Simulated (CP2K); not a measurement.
# C3H4O (cyclopropanone): PBE/DZVP-MOLOPT-SR-GTH (core potential)

What is the vertical ionisation energy of C3H4O (cyclopropanone) at PBE/DZVP-MOLOPT-SR-GTH (core potential)? 

Program for the calculation: CP2K 2026.2.

3 further runs of the same task are left out: 3 that didn't finish.

**The experiment to reproduce.**

From NIST CCCBDB, for the gas: dipole moment 2.67 D.

The results are compared with them further down.

## 1. The structure to begin with

C3H4O has 8 atoms, charge 0, and is taken as a singlet. SMILES: `O=C1CC1`. The coordinates come from a PBE0-D4/def2-TZVP relaxation.

Bond lengths: O1–C2 1.191 Å, C2–C3 1.461 Å, C2–C4 1.461 Å, C3–C4 1.559 Å, C3–H5 1.085 Å, C3–H6 1.085 Å, C4–H7 1.085 Å, C4–H8 1.085 Å. Some angles: O1–C2–C3 147.8°, O1–C2–C4 147.8°, C3–C2–C4 64.5°, C2–C3–C4 57.8°, C2–C4–C3 57.8°, C2–C3–H5 118.8°, C2–C3–H6 118.8°, C4–C3–H5 117.6°, C4–C3–H6 117.6°, C2–C4–H7 118.8°.

## 2. A single-point energy at PBE/DZVP-MOLOPT-SR-GTH (core potential)

Input file run.inp:

```
&GLOBAL
  PROJECT run
  RUN_TYPE ENERGY
  PRINT_LEVEL MEDIUM
&END

&FORCE_EVAL
  METHOD Quickstep
  &DFT
    BASIS_SET_FILE_NAME BASIS_MOLOPT
    POTENTIAL_FILE_NAME GTH_POTENTIALS
    &QS
      METHOD GPW
      EPS_DEFAULT 1.0E-10
    &END
    # plane-wave cutoff in Ry
    &MGRID
      CUTOFF 400
      REL_CUTOFF 50
      NGRIDS 4
    &END
    # cluster boundary conditions
    &POISSON
      PERIODIC NONE
      POISSON_SOLVER MULTIPOLE
    &END
    &SCF
      SCF_GUESS ATOMIC
      EPS_SCF 1.0E-06
      MAX_SCF 30
      &OT
        MINIMIZER CG
        PRECONDITIONER FULL_SINGLE_INVERSE
      &END
      &OUTER_SCF
        EPS_SCF 1.0E-06
        MAX_SCF 10
      &END
    &END
    &XC
      &XC_FUNCTIONAL PBE
      &END
    &END
    &PRINT
      &MOMENTS
        PERIODIC F
        REFERENCE COM
        MAX_MOMENT 1
      &END
      &MO_CUBES
        NLUMO 5
        NHOMO -1
        WRITE_CUBE F
      &END
      &HIRSHFELD OFF
      &END
    &END
  &END
  # atoms, cell and kinds
  &SUBSYS
    &CELL
      ABC 10.1 9.9 9.2
      PERIODIC NONE
    &END
    &COORD
      O     -1.866360     0.508710     0.864370
      C     -0.817550     0.222830     0.378650
      C      0.531030     0.648400     0.010540
      C      0.011210    -0.796200    -0.261680
      H      0.656030     1.307070    -0.842670
      H      1.269970     0.777560     0.794590
      H     -0.199200    -1.069440    -1.290510
      H      0.414850    -1.598930     0.346710
    &END
    &TOPOLOGY
      &CENTER_COORDINATES
      &END
    &END
    &KIND O
      BASIS_SET DZVP-MOLOPT-SR-GTH-q6
      POTENTIAL GTH-PBE-q6
    &END
    &KIND C
      BASIS_SET DZVP-MOLOPT-SR-GTH-q4
      POTENTIAL GTH-PBE-q4
    &END
    &KIND H
      BASIS_SET DZVP-MOLOPT-SR-GTH-q1
      POTENTIAL GTH-PBE-q1
    &END
  &END
&END
```

Launch:

```sh
$ OMP_NUM_THREADS=1 cp2k.psmp -i run.inp -o run.out
```

What it wrote:

```text
CP2K| version string:                                       CP2K version 2026.2
[...]
 GLOBAL| Method name                                                        CP2K
[...]
 GLOBAL| Run type                                                         ENERGY
[...]
 DFT| Spin restricted Kohn-Sham (RKS) calculation                            RKS
 DFT| Multiplicity                                                             1
[...]
 DFT| Charge                                                                   0
[...]
 FUNCTIONAL| PBE:
 QS| Method:                                                                 GPW
[...]
 QS| Density cutoff [a.u.]:                                                200.0
[...]
 QS| Relative density cutoff [a.u.]:                                        25.0
[...]
                             - Atoms:                                          8
[...]
                             - Spherical basis functions:                     72
[...]
 Number of electrons:                                                         22
[...]
     1 OT CG       0.80E-01    1.1     0.13214918       -33.3357122908 -3.33E+01
[...]
     3 OT CG       0.10E+00    1.2     0.00000084       -35.3963018291 -1.47E-10
  *** SCF run converged in     3 steps ***
[...]
  Overlap energy of the core charge distribution:               0.00000228403627
  Self energy of the core charge distribution:                -87.17312669477207
  Core Hamiltonian energy:                                     26.44690632104626
  Hartree energy:                                              35.48329637471129
  Exchange-correlation energy:                                -10.15338011410445
  Total energy:                                               -35.39630182908270
[...]
                     Mulliken Population Analysis
 #  Atom  Element  Kind  Atomic population                           Net charge
       1     O        1          6.300521                             -0.300521
       2     C        2          3.694850                              0.305150
       3     C        2          4.163006                             -0.163006
       4     C        2          4.162795                             -0.162795
       5     H        3          0.919733                              0.080267
       6     H        3          0.919749                              0.080251
       7     H        3          0.919734                              0.080266
       8     H        3          0.919612                              0.080388
 # Total charge                             22.000000                 -0.000000
[...]
  Dipole moment [Debye]
    X=  0.2468583E+01 Y= -0.6759510E+00 Z= -0.1148498E+01  Total=      2.8053273
[...]
 HOMO - LUMO gap [eV] :    3.483356
 ENERGY| Total FORCE_EVAL ( QS ) energy [hartree]            -35.396301829082702
[...]
```

It took 63 s on 1 thread of Arm Neoverse V1, shared host; peak memory 0.75 GiB.

## 3. The doublet cation, same level

Input file molecule.xyz:

```xyz
8

O     -1.866360     0.508710     0.864370
C     -0.817550     0.222830     0.378650
C      0.531030     0.648400     0.010540
C      0.011210    -0.796200    -0.261680
H      0.656030     1.307070    -0.842670
H      1.269970     0.777560     0.794590
H     -0.199200    -1.069440    -1.290510
H      0.414850    -1.598930     0.346710
```

Input file qs.inp:

```
&GLOBAL
  PROJECT qs
  RUN_TYPE ENERGY
  PRINT_LEVEL MEDIUM
&END GLOBAL
&FORCE_EVAL
  METHOD Quickstep
  &DFT
    BASIS_SET_FILE_NAME BASIS_MOLOPT
    POTENTIAL_FILE_NAME GTH_POTENTIALS
    CHARGE 1
    MULTIPLICITY 2
    UKS T
    &QS
      METHOD GPW
      EPS_DEFAULT 1.0E-10
    &END QS
    &MGRID
      CUTOFF 400
      REL_CUTOFF 50
      NGRIDS 4
    &END MGRID
    &POISSON
      PERIODIC NONE
      POISSON_SOLVER MULTIPOLE
    &END POISSON
    &SCF
      SCF_GUESS ATOMIC
      EPS_SCF 1.0E-06
      MAX_SCF 50
      &OT ON
        MINIMIZER DIIS
        PRECONDITIONER FULL_ALL
      &END OT
      &OUTER_SCF
        EPS_SCF 1.0E-06
        MAX_SCF 5
      &END OUTER_SCF
    &END SCF
    &XC
      &XC_FUNCTIONAL PBE
      &END XC_FUNCTIONAL
    &END XC
    &PRINT
      &MOMENTS
        PERIODIC F
        REFERENCE COM
        MAX_MOMENT 1
      &END MOMENTS
      &MO_CUBES
        NLUMO 5
        NHOMO -1
        WRITE_CUBE F
      &END MO_CUBES
      &HIRSHFELD OFF
      &END HIRSHFELD
    &END PRINT
  &END DFT
  &SUBSYS
    &CELL
      ABC [angstrom] 10.1 9.9 9.2
      PERIODIC NONE
    &END CELL
    &TOPOLOGY
      COORD_FILE_NAME molecule.xyz
      COORD_FILE_FORMAT XYZ
      &CENTER_COORDINATES
      &END CENTER_COORDINATES
    &END TOPOLOGY
    &KIND O
      BASIS_SET DZVP-MOLOPT-SR-GTH-q6
      POTENTIAL GTH-PBE-q6
    &END KIND
    &KIND C
      BASIS_SET DZVP-MOLOPT-SR-GTH-q4
      POTENTIAL GTH-PBE-q4
    &END KIND
    &KIND H
      BASIS_SET DZVP-MOLOPT-SR-GTH-q1
      POTENTIAL GTH-PBE-q1
    &END KIND
  &END SUBSYS
&END FORCE_EVAL
```

Launch:

```sh
$ OMP_NUM_THREADS=1 cp2k.psmp -i qs.inp > qs.out 2>&1
```

What it wrote, cut to the lines that bear on the results:

```text
CP2K| version string:                                       CP2K version 2026.2
[...]
 GLOBAL| Method name                                                        CP2K
[...]
 GLOBAL| Run type                                                         ENERGY
[...]
 DFT| Spin unrestricted (spin-polarized) Kohn-Sham calculation               UKS
 DFT| Multiplicity                                                             2
[...]
 DFT| Charge                                                                   1
[...]
 FUNCTIONAL| PBE:
 QS| Method:                                                                 GPW
[...]
 QS| Density cutoff [a.u.]:                                                200.0
[...]
 QS| Relative density cutoff [a.u.]:                                        25.0
[...]
                             - Atoms:                                          8
[...]
                             - Spherical basis functions:                     72
[...]
 Number of electrons:                                                         11
[...]
     1 OT DIIS     0.15E+00    1.8     0.09058235       -33.0702505490 -3.31E+01
[...]
    32 OT DIIS     0.15E+00    2.0     0.00000087       -35.0556882985 -8.46E-10
  *** SCF run converged in    32 steps ***
[...]
  Overlap energy of the core charge distribution:               0.00000228403627
  Self energy of the core charge distribution:                -87.17312669477207
  Core Hamiltonian energy:                                     25.92453171081777
  Hartree energy:                                              35.95916860448305
  Exchange-correlation energy:                                 -9.76626420306047
  Total energy:                                               -35.05568829849545
[...]
                     Mulliken Population Analysis
 #  Atom  Element  Kind  Atomic population (alpha,beta) Net charge  Spin moment
       1     O        1         3.253998     2.693847     0.052155     0.560151
       2     C        2         1.816037     1.771166     0.412797     0.044871
       3     C        2         2.084221     1.898339     0.017441     0.185882
       4     C        2         2.084162     1.898130     0.017708     0.186031
[...]
  Dipole moment [Debye]
    X=  0.2685236E+01 Y= -0.7325320E+00 Z= -0.1249607E+01  Total=      3.0510021
[...]
 HOMO - LUMO gap [eV] :    2.309617
 ENERGY| Total FORCE_EVAL ( QS ) energy [hartree]            -35.055688298495454
[...]
```

Wall time 65 s (1 thread of Arm Neoverse V1, shared host); peak memory 0.95 GiB.

## 4. Summary of results

Level: PBE/DZVP-MOLOPT-SR-GTH (core potential).

| quantity | value |
| --- | --- |
| singlet C3H4O: total energy | -35.39630 Eh |
| singlet C3H4O: dipole moment | 2.81 D |
| singlet C3H4O: HOMO energy | -5.46 eV |
| singlet C3H4O: LUMO energy | -1.98 eV |
| singlet C3H4O: HOMO–LUMO gap | 3.48 eV |
| doublet cation: total energy | -35.05569 Eh |
| doublet cation: HOMO energy (highest over α and β) | -14.54 eV |
| doublet cation: LUMO energy (lowest over α and β) | -13.04 eV |
| doublet cation: ⟨S²⟩ | 0.754 |
| vertical ionisation energy (to the doublet cation) | 9.269 eV |

**Reading.** The vertical ionisation energy comes to 9.27 eV (894 kJ/mol). The negative HOMO energy of the first species, 5.46 eV, lies 3.81 eV below that difference. At PBE/DZVP-MOLOPT-SR-GTH: The measured dipole moment is 2.67 D (NIST CCCBDB); the computed value is 0.14 D (5 %) too high.
